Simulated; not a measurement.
# B₂H (quartet): correlated methods under varied settings at distance B1–B2 = 1.646 Å

What do other methods and options give for B₂H (quartet) at this geometry, and how long do they take?

Method: the settings change from run to run; program: unnamed code, Gaussian basis.

22 further runs of the same task are left out: 15 that didn't finish, 7 set aside as unsound or not needed.

### 1 The geometry

The geometry derives from a PBE0/def2-TZVP stationary point (not a proven minimum). One bond is set to the value named and the two fragments are kept rigid.

3 atoms, charge 0, spin multiplicity 4.

Atoms are counted from 1 here; the program's logs count them from 0.

Bond lengths: B1–B2 1.646 Å, B1–H3 1.178 Å. Angles: B2–B1–H3 180.0°.

### 2 NEVPT2(9,7)/6-31G

in.yaml

```yaml
crystal:
  periodic: [false, false, false]
  atoms:
    - {symbol: B, position_ang: [0.000000, 0.000000, 0.155918]}
    - {symbol: B, position_ang: [0.000000, 0.000000, -1.490082]}
    - {symbol: H, position_ang: [0.000000, 0.000000, 1.334165]}
basis:
  gaussian: {orbitals: 6-31G, point_charges: [{charge: -0.50, position_ang: [4.640, 0.581, 0.321]}]}
magnetization: {spin_polarized: false, initial_magnetization: 3}
correlation: {method: sc_nevpt2, electrons: all, active_space: {window: {electrons: 9, orbitals: 7}}}
accuracy: high
```

Launch:

```console
> dft run in.yaml --threads 1 --pin off --events-out ev --progress --plain --max-ram 2393MiB
```

The program printed:

```text
Functional definition: HF
  name "HF"
  cite "Fock, Z. Phys. 61, 126 (1930) doi:10.1007/BF01340294"
  parent pbe
  exchange = exact_x
  correlation = 0
457 factors; integrals over basis functions are off by at most 2.7e-9 eV
mean field evaluation 1: about -1352.7319 eV, gradient 9.3e0 eV
mean field evaluation 2: about -1352.7360 eV, gradient 9.3e0 eV
mean field evaluation 4: about -1354.1980 eV, gradient 1.5e0 eV
mean field evaluation 8: about -1354.2589 eV, gradient 1.6e-1 eV
mean field evaluation 16: about -1354.0253 eV, gradient 1.6e0 eV
mean field -1354.25931257 eV, -49.7681117872 hartree, gradient 2.6e-8 eV, S^2 3.750000; 3 other end points of the search recorded, 0 dependent functions left out
reference -1354.25931257 eV, -49.7681117872 hartree; 7, 4 occupied and 13, 16 virtual orbitals, 457 factors
state -1354.55759114 eV, -49.7790733223 hartree
state -1354.55759114 eV, -49.7790733223 hartree; corrected -1355.86005090 eV, -49.8269378357 hartree
WARN: 1 active orbitals are nearly empty or full. The corrections depend on them more than the energy does, and are more stable in an active space without them
Total energy: -1355.86005090 eV, -49.8269378357 hartree
```

It took 1.1 s on 1 thread of Arm Neoverse V1, shared host.

From the report: 245 determinants; active occupations 2.00, 2.00, 1.99, 1.00, 1.00, 1.00, 0.02. The report marks this result as in doubt.

### 3 CASSCF(5,8)/STO-3G

in.yaml

```yaml
crystal:
  periodic: [false, false, false]
  atoms:
    - {symbol: B, position_ang: [0.000000, 0.000000, 0.155918]}
    - {symbol: B, position_ang: [0.000000, 0.000000, -1.490082]}
    - {symbol: H, position_ang: [0.000000, 0.000000, 1.334165]}
basis:
  gaussian: {orbitals: STO-3G, point_charges: [{charge: -0.50, position_ang: [3.281, -0.324, -0.971]}]}
magnetization: {spin_polarized: false, initial_magnetization: 3}
hamiltonian: {pseudopotentials: {relativity: none}}
correlation: {active_space: {window: {electrons: 5, orbitals: 8}}}
accuracy: high
```

Same command.

The program printed:

```text
Functional definition: HF
  name "HF"
  cite "Fock, Z. Phys. 61, 126 (1930) doi:10.1007/BF01340294"
  parent pbe
  exchange = exact_x
  correlation = 0
168 factors; integrals over basis functions are off by at most 1.4e-8 eV
mean field evaluation 1: about -1333.9560 eV, gradient 9.2e0 eV
mean field evaluation 2: about -1333.9619 eV, gradient 9.2e0 eV
mean field evaluation 4: about -1335.4577 eV, gradient 2.6e0 eV
mean field evaluation 8: about -1335.5438 eV, gradient 1.0e-1 eV
mean field evaluation 16: about -1335.3824 eV, gradient 1.4e0 eV
mean field evaluation 32: about -1335.5431 eV, gradient 4.5e-2 eV
mean field evaluation 64: about -1335.3521 eV, gradient 1.6e0 eV
mean field -1335.54518590 eV, -49.0803803168 hartree, gradient 2.2e-8 eV, S^2 3.750000; 4 other end points of the search recorded, 0 dependent functions left out
reference -1335.54518590 eV, -49.0803803168 hartree; 7, 4 occupied and 4, 7 virtual orbitals, 168 factors
state -1337.37166558 eV, -49.1475022071 hartree
Total energy: -1337.37166558 eV, -49.1475022071 hartree
```

It took 1.1 s on 1 thread of Arm Neoverse V1, shared host.

From the report: 560 determinants; active occupations 1.96, 1.00, 0.96, 0.96, 0.05, 0.05, 0.02, 0.00.

### 4 CCSDT(Q) on ROHF/6-31G

in.yaml

```yaml
crystal:
  periodic: [false, false, false]
  atoms:
    - {symbol: B, position_ang: [0.000000, 0.000000, 0.155918]}
    - {symbol: B, position_ang: [0.000000, 0.000000, -1.490082]}
    - {symbol: H, position_ang: [0.000000, 0.000000, 1.334165]}
basis:
  gaussian: {orbitals: 6-31G}
magnetization: {spin_polarized: false, initial_magnetization: 3}
correlation: {method: ccsdt_q, electrons: outside_noble_gas}
scf: {lower_state_search: off}
output: {forces: true}
```

The command is unchanged.

The program printed (excerpt; [...] marks lines left out):

```text
Functional definition: HF
  name "HF"
  cite "Fock, Z. Phys. 61, 126 (1930) doi:10.1007/BF01340294"
  parent pbe
[...]
439 factors; integrals over basis functions are off by at most 9.3e-8 eV
[...]
mean field -1354.24556321 eV, -49.7676065075 hartree, gradient 2.8e-6 eV, S^2 3.750000; 0 other end points of the search recorded, 0 dependent functions left out
2 core orbitals not correlated: weight in the atoms' cores, before any rotation towards them, 1.000 or more for the frozen orbitals, at most 0.000 for the correlated occupied ones
reference -1354.24556321 eV, -49.7676065075 hartree; 5, 2 occupied and 13, 16 virtual orbitals, 439 factors
second order -1.86237704 eV of doubles, -0.02130758 eV of singles
cycle   1  -2.26071862 eV  change   -3.8e-1 eV  update   6.3e-2
[...]
cycle  16  -2.56305840 eV  change    1.3e-7 eV  update   1.3e-7
perturbative correction -0.00607683 eV, -0.0002233194 hartree
[...]
Total energy: -1356.81469844 eV, -49.8620204858 hartree
Atom 0 at     0.000000     0.000000     0.155918 Å, force    -0.000000     0.000000    -2.695535 eV/Å
Atom 1 at     0.000000     0.000000    -1.490082 Å, force     0.000000    -0.000000     2.321183 eV/Å
Atom 2 at     0.000000     0.000000     1.334165 Å, force     0.000000    -0.000000     0.374351 eV/Å
Dipole moment:    -0.000000    -0.000000     0.108061 e Å
Checks for a lower state left out: starts, cluster_reference, orbital_swaps, neighbouring_geometries, increment
```

It took 7.5 s on 1 thread of Arm Neoverse V1, shared host.

From the report: correlation -2.5691 eV; T1 0.025; largest double amplitude 0.12.

### 5 NEVPT2(5,6)/6-31G

in.yaml, as its differences from that of step 4:

```diff
@@ -9,4 +9,3 @@
 magnetization: {spin_polarized: false, initial_magnetization: 3}
-correlation: {method: ccsdt_q, electrons: outside_noble_gas}
+correlation: {method: sc_nevpt2, electrons: outside_noble_gas, active_space: {window: {electrons: 5, orbitals: 6}, states: [{multiplicity: 4, weights: [0.5, 0.5]}]}}
 scf: {lower_state_search: off}
-output: {forces: true}
```

Same command.

The program printed (excerpt; [...] marks lines left out):

```text
Functional definition: HF
  name "HF"
  cite "Fock, Z. Phys. 61, 126 (1930) doi:10.1007/BF01340294"
  parent pbe
[...]
439 factors; integrals over basis functions are off by at most 9.3e-8 eV
[...]
mean field -1354.24556321 eV, -49.7676065075 hartree, gradient 2.8e-6 eV, S^2 3.750000; 0 other end points of the search recorded, 0 dependent functions left out
reference -1354.24556321 eV, -49.7676065075 hartree; 7, 4 occupied and 13, 16 virtual orbitals, 439 factors
state -1354.87540785 eV, -49.7907528709 hartree
state -1351.31977085 eV, -49.6600856211 hartree
state -1354.87540785 eV, -49.7907528709 hartree; corrected -1356.30055430 eV, -49.8431260370 hartree
state -1351.31977085 eV, -49.6600856211 hartree; corrected -1352.47387338 eV, -49.7024981069 hartree
Total energy: -1354.38721384 eV, -49.7728120719 hartree
Checks for a lower state left out: stability, starts, cluster_reference, orbital_swaps, neighbouring_geometries, increment
```

Wall time 0.21 s (1 thread of Arm Neoverse V1, shared host).

From the report: 24 determinants; active occupations (of the averaged states) 1.98, 1.00, 0.74, 0.74, 0.27, 0.27.

### 6 CCSDT on UHF/6-31G

in.yaml

```yaml
crystal:
  periodic: [false, false, false]
  atoms:
    - {symbol: B, position_ang: [0.000000, 0.000000, 0.155918]}
    - {symbol: B, position_ang: [0.000000, 0.000000, -1.490082]}
    - {symbol: H, position_ang: [0.000000, 0.000000, 1.334165]}
basis:
  gaussian: {orbitals: 6-31G}
magnetization: {spin_polarized: true, initial_magnetization: 3}
correlation: {method: ccsdt, electrons: valence}
output: {forces: true}
```

The command is unchanged.

The program printed (excerpt; [...] marks lines left out):

```text
Functional definition: HF
  name "HF"
  cite "Fock, Z. Phys. 61, 126 (1930) doi:10.1007/BF01340294"
  parent pbe
[...]
439 factors; integrals over basis functions are off by at most 9.3e-8 eV
[...]
mean field -1354.28616726 eV, -49.7690986788 hartree, gradient 5.7e-6 eV, S^2 3.755539; 3 other end points of the search recorded, 0 dependent functions left out
determinant -1354.28616726 eV, -49.7690986788 hartree, with singles and doubles -1356.72340814 eV, -49.8586656289 hartree
determinant -1351.11785049 eV, -49.6526651850 hartree, with singles and doubles -1352.92457104 eV, -49.7190609406 hartree
2 core orbitals not correlated: weight in the atoms' cores, before any rotation towards them, 1.000 or more for the frozen orbitals, at most 0.000 for the correlated occupied ones
reference -1354.28616726 eV, -49.7690986788 hartree; 5, 2 occupied and 13, 16 virtual orbitals, 439 factors
second order -1.85578534 eV of doubles, -0.00000000 eV of singles
cycle   1  -2.22666029 eV  change   -3.7e-1 eV  update   6.1e-2
[...]
cycle  16  -2.52289442 eV  change    2.1e-7 eV  update   1.3e-7
[...]
Total energy: -1356.80906168 eV, -49.8618133385 hartree
Atom 0 at     0.000000     0.000000     0.155918 Å, force    -0.000000    -0.000000    -2.714187 eV/Å
Atom 1 at     0.000000     0.000000    -1.490082 Å, force    -0.000000     0.000000     2.340768 eV/Å
Atom 2 at     0.000000     0.000000     1.334165 Å, force     0.000000     0.000000     0.373420 eV/Å
Dipole moment:     0.000000     0.000000     0.108662 e Å
```

Run time: 2.4 s. Hardware: 1 thread of Arm Neoverse V1, shared host.

From the report: ⟨S²⟩ of the determinant 3.756 (pure quartet: 3.75); correlation -2.5229 eV; T1 0.020; largest double amplitude 0.12.

### 7 The runs in one table

Where basis and cores are those of an earlier FCI/6-31G run (-1356.8171 eV), and the state is the same kind, the miss against it is given. † marks a result that the program doubts.

```
                                      level         correlated  functions  energy (eV)  from FCI (meV)    time
NEVPT2(9,7)/6-31G (beside a point charge) †                all         20   -1355.8601                   1.1 s
 CASSCF(5,8)/STO-3G (beside a point charge)                            11   -1337.3717                   1.1 s
                     CCSDT(Q) on ROHF/6-31G  outside noble gas         20   -1356.8147             2.4   7.5 s
 NEVPT2(5,6)/6-31G (mean of several states)  outside noble gas         20   -1354.3872                  0.21 s
                         CCSDT on UHF/6-31G            valence         20   -1356.8091             8.1   2.4 s
```

### 8 Outcome

| quantity | value |
| --- | --- |
| runs | 5 |
| quickest | NEVPT2(5,6)/6-31G (mean of several states), 0.21 s |
| slowest | CCSDT(Q) on ROHF/6-31G, 7.5 s |

What this shows: Total energies in different bases, with other cores or another treatment of relativity can't be set against each other. CCSDT(Q) on ROHF/6-31G took 36 times as long as NEVPT2(5,6)/6-31G (mean of several states); the jobs differ in more than the method. Among the correlated runs with a miss given, it spans +2 to +8 meV.
